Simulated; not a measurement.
**CPO (quartet): one geometry, many settings**

What do other methods and options give for CPO (quartet) at this geometry, and how long do they take?

Program: an electronic-structure code, Gaussian basis. Level of theory: the settings change from run to run. These are calculated values, not measurements.

16 further runs of the same task are left out: 4 that didn't finish, 12 set aside as unsound or not needed. Runs told in other sessions of the task aren't counted.

## 1. What is computed

The geometry is a PBE0/def2-TZVP stationary point (not a proven minimum) of the parent state, kept for this charge and spin.

3 atoms, charge 0, spin multiplicity 4.

Atoms are counted from 1 here; the program's logs count them from 0.

Bond lengths: O1–C2 1.157 Å, C2–P3 1.656 Å. Angles: O1–C2–P3 180.0°.

## 2. MP2 on UHF/cc-pVDZ

The input, in.yaml:

```yaml
crystal:
  periodic: [false, false, false]
  atoms:
    - {symbol: O, position_ang: [0.000000, 0.000000, 1.323100]}
    - {symbol: C, position_ang: [0.000000, 0.000000, 0.166400]}
    - {symbol: P, position_ang: [0.000000, 0.000000, -1.489500]}
basis:
  gaussian: {orbitals: cc-pVDZ}
magnetization: {spin_polarized: true, initial_magnetization: 3}
correlation: {method: mp2, electrons: outside_noble_gas}
accuracy: high
```

Command:

```sh
$ dft run in.yaml --threads 1 --pin off --events-out ev --progress --plain --max-ram 2393MiB
```

Log:

```text
Functional definition: HF
  name "HF"
  cite "Fock, Z. Phys. 61, 126 (1930) doi:10.1007/BF01340294"
  parent pbe
  exchange = exact_x
  correlation = 0
882 factors; integrals over basis functions are off by at most 3.8e-9 eV
mean field evaluation 1: about -12333.5815 eV, gradient 1.8e1 eV
mean field evaluation 2: about -12333.5895 eV, gradient 1.8e1 eV
mean field evaluation 4: about -12335.6600 eV, gradient 3.1e0 eV
mean field evaluation 8: about -12335.7907 eV, gradient 2.3e-1 eV
mean field evaluation 16: about -12335.7928 eV, gradient 4.5e-8 eV
mean field evaluation 32: about -12331.9117 eV, gradient 4.4e-2 eV
mean field -12335.79283262 eV, -453.3320250982 hartree, gradient 4.5e-8 eV, S^2 3.814391; 5 other end points of the search recorded, 0 dependent functions left out
7 core orbitals not correlated: weight in the atoms' cores, before any rotation towards them, 1.000 or more for the frozen orbitals, at most 0.000 for the correlated occupied ones
reference -12335.79283262 eV, -453.3320250982 hartree; 9, 6 occupied and 30, 33 virtual orbitals, 882 factors
second order -9.59125882 eV of doubles, -0.00000000 eV of singles
Total energy: -12345.38409144 eV, -453.6844973586 hartree
```

It took 1.7 s on 1 thread of Arm Neoverse V1, shared host.

From the report: ⟨S²⟩ of the determinant 3.814 (pure quartet: 3.75).

## 3. CCSD(T)/STO-3G

in.yaml: that of step 2 with these lines changed.

```diff
@@ -7,5 +7,7 @@
 basis:
-  gaussian: {orbitals: cc-pVDZ}
+  gaussian: {orbitals: STO-3G}
 magnetization: {spin_polarized: true, initial_magnetization: 3}
-correlation: {method: mp2, electrons: outside_noble_gas}
+hamiltonian: {xc: {name: B3LYP}}
+correlation: {method: ccsd_t, electrons: all, diis_vectors: 1}
 accuracy: high
+output: {forces: true}
```

Same command.

Log:

```text
Functional definition: B3LYP
  name "B3LYP"
  cite "Stephens, Devlin, Chabalowski & Frisch, J. Phys. Chem. 98, 11623 (1994) doi:10.1021/j100096a001"
  cite "Becke, Phys. Rev. A 38, 3098 (1988) doi:10.1103/PhysRevA.38.3098"
  cite "Lee, Yang & Parr, Phys. Rev. B 37, 785 (1988) doi:10.1103/PhysRevB.37.785"
  cite "Vosko, Wilk & Nusair, Can. J. Phys. 58, 1200 (1980) doi:10.1139/p80-159"
  parameter a0 = 0.2
  parameter ax = 0.72
  parameter ac = 0.81
  exchange = (1 - a0 - ax)*slater_x + ax*b88_x + a0*exact_x
  correlation = (1 - ac)*vwn_rpa_c + ac*lyp_c
324 factors; integrals over basis functions are off by at most 3.1e-8 eV
mean field evaluation 1: about -12218.9376 eV, gradient 9.8e0 eV
mean field evaluation 2: about -12218.9361 eV, gradient 9.8e0 eV
mean field evaluation 4: about -12219.8438 eV, gradient 2.9e0 eV
mean field evaluation 8: about -12219.8992 eV, gradient 1.7e-2 eV
mean field evaluation 16: about -12219.8992 eV, gradient 4.3e-7 eV
mean field -12219.89917745 eV, -449.0730118263 hartree, gradient 3.2e-8 eV, S^2 3.756371; 0 other end points of the search recorded, 0 dependent functions left out
reference -12190.28542421 eV, -447.9847264674 hartree; 16, 13 occupied and 3, 6 virtual orbitals, 324 factors
second order -3.22338960 eV of doubles, -0.22650461 eV of singles
cycle   1  -3.54025697 eV  change   -9.9e-2 eV  update   7.7e-2
cycle   2  -3.68802139 eV  change   -1.5e-1 eV  update   2.5e-2
cycle   3  -3.71702717 eV  change   -2.9e-2 eV  update   1.4e-2
cycle   4  -3.75302880 eV  change   -3.6e-2 eV  update   8.0e-3
cycle   5  -3.75626522 eV  change   -3.2e-3 eV  update   4.1e-3
cycle   6  -3.76153087 eV  change   -5.3e-3 eV  update   2.2e-3
cycle   7  -3.76080181 eV  change    7.3e-4 eV  update   1.4e-3
cycle   8  -3.76256055 eV  change   -1.8e-3 eV  update   9.2e-4
cycle   9  -3.76227811 eV  change    2.8e-4 eV  update   5.5e-4
cycle  10  -3.76293914 eV  change   -6.6e-4 eV  update   3.2e-4
cycle  11  -3.76277480 eV  change    1.6e-4 eV  update   1.9e-4
cycle  12  -3.76297368 eV  change   -2.0e-4 eV  update   1.2e-4
cycle  13  -3.76290587 eV  change    6.8e-5 eV  update   7.3e-5
cycle  14  -3.76298085 eV  change   -7.5e-5 eV  update   4.4e-5
cycle  15  -3.76295503 eV  change    2.6e-5 eV  update   2.6e-5
cycle  16  -3.76298259 eV  change   -2.8e-5 eV  update   1.6e-5
cycle  17  -3.76297459 eV  change    8.0e-6 eV  update   9.9e-6
cycle  18  -3.76298590 eV  change   -1.1e-5 eV  update   6.1e-6
cycle  19  -3.76298322 eV  change    2.7e-6 eV  update   3.7e-6
cycle  20  -3.76298762 eV  change   -4.4e-6 eV  update   2.2e-6
cycle  21  -3.76298668 eV  change    9.4e-7 eV  update   1.3e-6
cycle  22  -3.76298827 eV  change   -1.6e-6 eV  update   8.1e-7
cycle  23  -3.76298793 eV  change    3.3e-7 eV  update   5.2e-7
cycle  24  -3.76298847 eV  change   -5.4e-7 eV  update   3.2e-7
cycle  25  -3.76298850 eV  change   -3.0e-8 eV  update   1.9e-7
cycle  26  -3.76298872 eV  change   -2.2e-7 eV  update   1.0e-7
cycle  27  -3.76298854 eV  change    1.7e-7 eV  update   5.8e-8
cycle  28  -3.76298862 eV  change   -7.4e-8 eV  update   3.9e-8
cycle  29  -3.76298860 eV  change    1.9e-8 eV  update   3.3e-8
cycle  30  -3.76298857 eV  change    2.5e-8 eV  update   2.9e-8
cycle  31  -3.76298807 eV  change    5.1e-7 eV  update   8.4e-8
cycle  32  -3.76298806 eV  change    5.1e-9 eV  update   4.4e-8
cycle  33  -3.76298803 eV  change    3.8e-8 eV  update   2.7e-8
cycle  34  -3.76298804 eV  change   -1.1e-8 eV  update   1.6e-8
cycle  35  -3.76298804 eV  change    1.5e-9 eV  update   7.5e-9
cycle  36  -3.76298805 eV  change   -9.6e-9 eV  update   4.0e-9
cycle  37  -3.76298805 eV  change  -6.5e-10 eV  update   1.8e-9
perturbative correction -0.10978246 eV, -0.0040344312 hartree
the calculation of the forces begins
Total energy: -12194.15819472 eV, -448.1270481586 hartree
Atom 0 at     0.000000     0.000000     1.323100 Å, force    -0.000000    -0.000000    12.509130 eV/Å
Atom 1 at     0.000000     0.000000     0.166400 Å, force     0.000000    -0.000000    -6.303502 eV/Å
Atom 2 at     0.000000     0.000000    -1.489500 Å, force    -0.000000    -0.000000    -6.205628 eV/Å
Dipole moment:     0.000000    -0.000000    -0.316067 e Å
```

Wall time 5.5 s (1 thread of Arm Neoverse V1, shared host).

From the report: ⟨S²⟩ of the determinant 3.756 (pure quartet: 3.75); correlation -3.8728 eV; T1 0.014; largest double amplitude 0.11. The orbitals are Kohn-Sham ones, so correlation energy and T1 don't compare with those on Hartree-Fock orbitals.

## 4. BCCD(T) on UHF/6-31G

The input, in.yaml:

```yaml
crystal:
  periodic: [false, false, false]
  atoms:
    - {symbol: O, position_ang: [0.000000, 0.000000, 1.323100]}
    - {symbol: C, position_ang: [0.000000, 0.000000, 0.166400]}
    - {symbol: P, position_ang: [0.000000, 0.000000, -1.489500]}
basis:
  gaussian: {orbitals: 6-31G, fitting: {mean_field: def2-universal-jkfit}}
magnetization: {spin_polarized: true, initial_magnetization: 3}
correlation: {method: bccd_t, electrons: outside_noble_gas}
```

Same command.

Log:

```text
Functional definition: HF
  name "HF"
  cite "Fock, Z. Phys. 61, 126 (1930) doi:10.1007/BF01340294"
  parent pbe
  exchange = exact_x
  correlation = 0
280 factors; integrals over basis functions are off by at most 3.2e-3 eV
mean field evaluation 1: about -12330.5212 eV, gradient 1.7e1 eV
mean field evaluation 2: about -12331.7133 eV, gradient 1.4e1 eV
mean field evaluation 4: about -12332.5640 eV, gradient 8.4e-1 eV
mean field evaluation 8: about -12332.5844 eV, gradient 2.7e-6 eV
mean field evaluation 16: about -12332.5595 eV, gradient 1.3e0 eV
mean field evaluation 32: about -12332.5844 eV, gradient 1.0e-2 eV
mean field evaluation 64: about -12327.5723 eV, gradient 5.1e-1 eV
mean field evaluation 96: about -12332.5783 eV, gradient 3.7e-1 eV
mean field evaluation 128: about -12328.6856 eV, gradient 8.8e-4 eV
mean field -12332.58436774 eV, -453.2141161887 hartree, gradient 2.7e-6 eV, S^2 3.812094; 3 other end points of the search recorded, 0 dependent functions left out
determinant -12332.58436774 eV, -453.2141161887 hartree, with singles and doubles -12338.79591843 eV, -453.4423864662 hartree
determinant -12329.11581484 eV, -453.0866492205 hartree, with singles and doubles -12335.99179802 eV, -453.3393369418 hartree
7 core orbitals not correlated: weight in the atoms' cores, before any rotation towards them, 1.000 or more for the frozen orbitals, at most 0.000 for the correlated occupied ones
reference -12332.58436774 eV, -453.2141161887 hartree; 9, 6 occupied and 15, 18 virtual orbitals, 280 factors
second order -5.84968499 eV of doubles, -0.00000000 eV of singles
cycle   1  -6.17676065 eV  change    3.5e-2 eV  update   1.5e-2
cycle   2  -6.17942014 eV  change   -2.7e-3 eV  update   5.9e-3
cycle   3  -6.18290224 eV  change   -3.5e-3 eV  update   2.9e-3
cycle   4  -6.17977434 eV  change    3.1e-3 eV  update   1.4e-3
cycle   5  -6.18026473 eV  change   -4.9e-4 eV  update   6.3e-4
cycle   6  -6.18040178 eV  change   -1.4e-4 eV  update   2.3e-4
cycle   7  -6.18031917 eV  change    8.3e-5 eV  update   1.1e-4
cycle   8  -6.18032851 eV  change   -9.3e-6 eV  update   4.6e-5
cycle   9  -6.18030960 eV  change    1.9e-5 eV  update   2.0e-5
cycle  10  -6.18030042 eV  change    9.2e-6 eV  update   9.1e-6
perturbative correction -0.21864773 eV, -0.0080351559 hartree
Total energy: -12338.98331589 eV, -453.4492731958 hartree
```

Run time: 1.6 s. Hardware: 1 thread of Arm Neoverse V1, shared host.

From the report: ⟨S²⟩ of the determinant 3.812 (pure quartet: 3.75); correlation -6.3989 eV; largest double amplitude 0.08.

## 5. BCCD on ROHF/cc-pVDZ

The input, in.yaml:

```yaml
crystal:
  periodic: [false, false, false]
  atoms:
    - {symbol: O, position_ang: [0.000000, 0.000000, 1.323100]}
    - {symbol: C, position_ang: [0.000000, 0.000000, 0.166400]}
    - {symbol: P, position_ang: [0.000000, 0.000000, -1.489500]}
basis:
  gaussian: {orbitals: cc-pVDZ}
magnetization: {spin_polarized: false, initial_magnetization: 3}
correlation: {method: bccd, electrons: outside_noble_gas, diis_vectors: 2}
scf: {omitted_lower_state_checks: [cluster_reference]}
output: {forces: true}
```

Launched as before.

Log:

```text
Functional definition: HF
  name "HF"
  cite "Fock, Z. Phys. 61, 126 (1930) doi:10.1007/BF01340294"
  parent pbe
  exchange = exact_x
  correlation = 0
these checks for a lower state are left out or cut short: cluster_reference
454 factors; integrals over basis functions are off by at most 1.3e-3 eV
mean field evaluation 1: about -12333.2053 eV, gradient 2.6e1 eV
mean field evaluation 2: about -12333.2116 eV, gradient 2.6e1 eV
mean field evaluation 4: about -12335.3567 eV, gradient 3.6e0 eV
mean field evaluation 8: about -12335.4305 eV, gradient 1.5e-1 eV
mean field evaluation 16: about -12335.4313 eV, gradient 2.7e-2 eV
mean field evaluation 32: about -12331.5196 eV, gradient 1.1e-4 eV
mean field -12335.43130221 eV, -453.3187391004 hartree, gradient 4.2e-6 eV, S^2 3.750000; 8 other end points of the search recorded, 0 dependent functions left out
7 core orbitals not correlated: weight in the atoms' cores, before any rotation towards them, 1.000 or more for the frozen orbitals, at most 0.000 for the correlated occupied ones
reference -12335.43130221 eV, -453.3187391004 hartree; 9, 6 occupied and 30, 33 virtual orbitals, 454 factors
second order -9.92687501 eV of doubles, -0.17593918 eV of singles
cycle   1  -10.18430836 eV  change   -7.6e-2 eV  update   1.0e-1
cycle   2  -10.51297126 eV  change   -3.3e-1 eV  update   4.2e-2
cycle   3  -10.62325429 eV  change   -1.1e-1 eV  update   2.5e-2
cycle   4  -10.61019973 eV  change    1.3e-2 eV  update   9.9e-3
cycle   5  -10.62367616 eV  change   -1.3e-2 eV  update   5.5e-3
cycle   6  -10.61549316 eV  change    8.2e-3 eV  update   3.1e-3
cycle   7  -10.61509217 eV  change    4.0e-4 eV  update   1.4e-3
cycle   8  -10.61289886 eV  change    2.2e-3 eV  update   7.7e-4
cycle   9  -10.61254998 eV  change    3.5e-4 eV  update   4.6e-4
cycle  10  -10.61265870 eV  change   -1.1e-4 eV  update   2.1e-4
cycle  11  -10.61257605 eV  change    8.3e-5 eV  update   1.3e-4
cycle  12  -10.61262625 eV  change   -5.0e-5 eV  update   6.5e-5
cycle  13  -10.61264596 eV  change   -2.0e-5 eV  update   4.6e-5
cycle  14  -10.61265811 eV  change   -1.2e-5 eV  update   2.7e-5
cycle  15  -10.61266928 eV  change   -1.1e-5 eV  update   1.5e-5
cycle  16  -10.61266723 eV  change    2.1e-6 eV  update   9.5e-6
cycle  17  -10.61267096 eV  change   -3.7e-6 eV  update   5.0e-6
cycle  18  -10.61267016 eV  change    8.1e-7 eV  update   3.2e-6
cycle  19  -10.61267061 eV  change   -4.6e-7 eV  update   2.1e-6
cycle  20  -10.61267002 eV  change    6.0e-7 eV  update   1.3e-6
cycle  21  -10.61267026 eV  change   -2.5e-7 eV  update   9.1e-7
the calculation of the forces begins
mean field evaluation 64: about -12335.4313 eV, gradient 4.2e-6 eV
Total energy: -12346.04397247 eV, -453.7087475390 hartree
Atom 0 at     0.000000     0.000000     1.323100 Å, force     0.000000    -0.000000     5.339030 eV/Å
Atom 1 at     0.000000     0.000000     0.166400 Å, force     0.000000     0.000000    -0.184304 eV/Å
Atom 2 at     0.000000     0.000000    -1.489500 Å, force     0.000000    -0.000000    -5.154726 eV/Å
Dipole moment:    -0.000000     0.000000    -0.292879 e Å
Checks for a lower state left out: cluster_reference
```

Wall time 6.5 s (1 thread of Arm Neoverse V1, shared host).

From the report: correlation -10.6127 eV; largest double amplitude 0.07.

## 6. CCSD(T) on ROHF/6-31++G**

The input, in.yaml:

```yaml
crystal:
  periodic: [false, false, false]
  atoms:
    - {symbol: O, position_ang: [0.000000, 0.000000, 1.323100]}
    - {symbol: C, position_ang: [0.000000, 0.000000, 0.166400]}
    - {symbol: P, position_ang: [0.000000, 0.000000, -1.489500]}
basis:
  gaussian: {orbitals: "6-31++G**", point_charges: [{charge: -1.00, position_ang: [2.829, -0.299, 0.826]}]}
magnetization: {spin_polarized: false, initial_magnetization: 3}
correlation: {method: ccsd_t, electrons: outside_noble_gas}
```

The command is unchanged.

Log:

```text
Functional definition: HF
  name "HF"
  cite "Fock, Z. Phys. 61, 126 (1930) doi:10.1007/BF01340294"
  parent pbe
  exchange = exact_x
  correlation = 0
533 factors; integrals over basis functions are off by at most 6.7e-4 eV
mean field evaluation 1: about -12332.4366 eV, gradient 2.8e1 eV
mean field evaluation 2: about -12332.5146 eV, gradient 2.8e1 eV
mean field evaluation 4: about -12335.0292 eV, gradient 4.4e0 eV
mean field evaluation 8: about -12335.1241 eV, gradient 7.0e-1 eV
mean field evaluation 16: about -12335.1382 eV, gradient 2.6e-3 eV
mean field evaluation 32: about -12332.6563 eV, gradient 1.6e1 eV
mean field evaluation 64: about -12335.1350 eV, gradient 5.0e-1 eV
mean field evaluation 96: about -12334.9730 eV, gradient 5.2e-1 eV
mean field evaluation 128: about -12335.1301 eV, gradient 7.2e-1 eV
mean field evaluation 160: about -12333.9370 eV, gradient 7.1e-1 eV
mean field evaluation 192: about -12332.2292 eV, gradient 2.5e0 eV
mean field evaluation 224: about -12334.8767 eV, gradient 1.1e0 eV
mean field evaluation 256: about -12334.4373 eV, gradient 3.4e0 eV
mean field evaluation 288: about -12332.6524 eV, gradient 2.9e0 eV
mean field evaluation 320: about -12331.9293 eV, gradient 3.6e0 eV
mean field evaluation 352: about -12331.6549 eV, gradient 9.8e-2 eV
mean field evaluation 384: about -12330.6826 eV, gradient 2.7e-1 eV
mean field evaluation 416: about -12328.6049 eV, gradient 5.9e0 eV
mean field evaluation 448: about -12333.8599 eV, gradient 3.8e-4 eV
mean field evaluation 480: about -12331.8760 eV, gradient 1.5e0 eV
mean field -12335.13818676 eV, -453.3079673065 hartree, gradient 2.2e-6 eV, S^2 3.750000; 10 other end points of the search recorded, 0 dependent functions left out
mean field evaluation 512: about -12335.4867 eV, gradient 2.9e-3 eV
mean field evaluation 544: about -12335.3894 eV, gradient 9.7e-1 eV
determinant -12335.13818676 eV, -453.3079673065 hartree, with singles and doubles -12345.62313308 eV, -453.6932819766 hartree
determinant -12334.95891695 eV, -453.3013792626 hartree, with singles and doubles -12345.43865707 eV, -453.6865026083 hartree
determinant -12333.85992366 eV, -453.2609920039 hartree, with singles and doubles -12344.76317552 eV, -453.6616791192 hartree
determinant -12331.65529267 eV, -453.1799733094 hartree, with singles and doubles -12341.17275865 eV, -453.5297337329 hartree
determinant -12335.13818676 eV, -453.3079673065 hartree, with singles and doubles -12345.64112170 eV, -453.6939430463 hartree
determinant -12334.95891695 eV, -453.3013792626 hartree, with singles and doubles -12345.45670586 eV, -453.6871658894 hartree
7 core orbitals not correlated: weight in the atoms' cores, before any rotation towards them, 1.000 or more for the frozen orbitals, at most 0.000 for the correlated occupied ones
reference -12335.13818676 eV, -453.3079673065 hartree; 9, 6 occupied and 45, 48 virtual orbitals, 533 factors
second order -9.86558369 eV of doubles, -0.16924222 eV of singles
cycle   1  -10.50293477 eV  change    1.6e-7 eV  update   3.9e-6
perturbative correction -0.38643955 eV, -0.0142013915 hartree
Total energy: -12346.02756108 eV, -453.7081444318 hartree
```

Wall time 19 s (1 thread of Arm Neoverse V1, shared host).

From the report: correlation -10.8894 eV; T1 0.028; largest double amplitude 0.04.

## 7. The runs in one table

Where basis and cores are those of an earlier UCCSDT(Q)/cc-pVDZ run (-12346.5014 eV), and the records show the same count of frozen orbitals and kind of state, the miss against it is given; a blank cell means that this couldn't be shown.

```tsv
level	correlated	functions	energy (eV)	from UCCSDT(Q) (meV)	time
MP2 on UHF/cc-pVDZ	outside noble gas	46	-12345.3841	1117.3	1.7 s
CCSD(T)/STO-3G (on B3LYP orbitals)	all	19	-12194.1582		5.5 s
BCCD(T) on UHF/6-31G	outside noble gas	31	-12338.9833		1.6 s
BCCD on ROHF/cc-pVDZ	outside noble gas	46	-12346.0440	457.4	6.5 s
CCSD(T) on ROHF/6-31++G** (beside a point charge)	outside noble gas	61	-12346.0276		19 s
```

## 8. Outcome

```
quantity                                                    value
    runs                                                        5
quickest                              BCCD(T) on UHF/6-31G, 1.6 s
 slowest  CCSD(T) on ROHF/6-31++G** (beside a point charge), 19 s
```

What this shows: Total energies in different bases, with other cores or another treatment of relativity can't be set against each other. CCSD(T) on ROHF/6-31++G** (beside a point charge) took 12 times as long as BCCD(T) on UHF/6-31G; the jobs differ in more than the method. Among the correlated runs with a miss given, it spans +457 to +1117 meV.
